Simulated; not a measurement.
### Question
MgTe (zinc blende, space group No. 216) is relaxed with the unnamed program at the LDA level (PAW). What lattice parameters of the conventional cell result?

### Answer
a = 6.369 Å.

### Question
Is it a metal or does it have a gap at this level?

### Answer
A gap of 2.38 eV, direct.

Measured, for comparison: gap (eV) 3.67 [0 K or low temperature; 2 K; as given in arXiv:1206.3780] against 2.38 (no spin–orbit coupling). The calculation is for a static lattice.

Space group F-43m (zinc blende). The cell was relaxed with LDA under the symmetry of its start; of distortions, only those at the zone centre were tested. Scalar-relativistic: spin–orbit coupling is off unless named, which matters more the heavier the elements.

Potentials: the later of the program's two PAW sets.
